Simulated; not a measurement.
## Ru: computed property card

Ru:
```
CELL_PARAMETERS angstrom
      2.69854     0.00000     0.00000
     -1.34927     2.33700     0.00000
      0.00000     0.00000     4.25732
ATOMIC_POSITIONS crystal
  Ru 0.33333 0.66667 0.75000
  Ru 0.66667 0.33333 0.25000
```

Space group P6_3/mmc (No. 194), hcp (Mg type); conventional cell a = 2.6985 Å, b = 2.6985 Å, c = 4.2573 Å, α = 90.00°, β = 90.00°, γ = 120.00°.

Method: plane-wave PAW r²SCAN+D4. The cell and atoms are relaxed at this level. Other levels are named where they apply.

**Cell and energy**

| Property | Value |
|---|---|
| Volume per atom | 13.42 Å³ |
| Density | 12.50 g/cm³ |

**Electronic structure**

| Property | Value |
|---|---|
| Electronic character | metallic (no gap) |
| Density of states at the Fermi level | 0.77 states/eV per atom (mean over ±0.08 eV) |

**Mechanics**

| Property | Value |
|---|---|
| Bulk modulus (Birch–Murnaghan fit) | 343 GPa |
| Pressure derivative B′ | 4.8 |

Measured values beside these (the calculation is for a static lattice, so differences also hold thermal and zero-point effects unless the basis says static lattice):

```tsv
quantity	measured	r²SCAN+D4	basis and source
V (Å³/atom)	13.45	13.42	static lattice; 0 K; as given in K. Lejaeghere, V. Van Speybroeck, G. Van Oost et al., Critical reviews in solid state and materials sciences (2013), arXiv:1204.2733
B₀ (GPa)	318	343	static lattice; 0 K; zero-point energy and finite temperature contributions removed; as given in Vázquez-Parga, Fernández-Martínez, Viñes, J. Chem. Theory Comput. (2023), doi:10.1021/acs.jctc.3c00612
```

Symmetry was held in the r²SCAN+D4 relaxation. No spin polarisation was allowed. The pairwise dispersion correction was not fitted to metals. Axis ratios of metals converge slowly with the k-mesh, so a and c are less sure than the volume. Spin–orbit coupling is left out wherever it is not named.

Potentials: the later of the program's two PAW sets.
